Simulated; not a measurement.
**Computed properties of Sn2Ir**

Sn₂Ir:
```
Sn2Ir
1.0
    0.00000     3.18281     3.18281
    3.18281     0.00000     3.18281
    3.18281     3.18281     0.00000
Ir Sn
1 2
Direct
  0.00000   0.00000   0.00000
  0.25000   0.25000   0.25000
  0.75000   0.75000   0.75000
```

Space group Fm-3m (No. 225), fluorite or antifluorite type; conventional cell a = 6.3656 Å, b = 6.3656 Å, c = 6.3656 Å, α = 90.00°, β = 90.00°, γ = 90.00°.

Method: DFT-r²SCAN with PAW potentials. Geometry: relaxed at this level of theory. Other levels are named where they apply.

### Cell and energy

```json
{
 "volume_per_atom": "21.50 Å³",
 "density": "11.06 g/cm³",
 "Formation energy from the elements (no fitted shifts)": "-0.30 eV/atom"
}
```

### Electronic structure

```json
{
 "electronic_character": "metallic (no gap)",
 "Density of states at the Fermi level": "0.42 states/eV per atom (mean over ±0.08 eV)",
 "Gap with spin–orbit coupling": "none (metallic)"
}
```

### Mechanics

```json
{
  "Bulk modulus (Birch–Murnaghan fit)": "128 GPa",
  "Pressure derivative B′": "5.3"
}
```

### Charges

```json
{
  "bader_charges": "Ir -1.39, Sn +0.69 e"
}
```

Measured values beside these (the calculation is for a static lattice, so differences also hold thermal and zero-point effects unless the basis says static lattice):

| quantity | measured | r²SCAN | basis and source |
|---|---|---|---|
| ΔH_f (eV/atom) | -0.13 | -0.30 | room temperature; 298 K; as given in Amanda Wang, Ryan Kingsbury, Matthew McDermott et al., Scientific Reports (2021), doi:10.1038/s41598-021-94550-5 |

The workflow started from an entry of the Crystallography Open Database (COD). Its standing as an ambient phase is unchecked. Symmetry was held in the r²SCAN relaxation; whether a distortion lowers the energy is not shown. The run is not spin-polarised. The references are the lowest solids computed at this level, not always the standard phases. Spin–orbit coupling is left out wherever it is not named.

Potentials: the later of the program's two PAW sets.
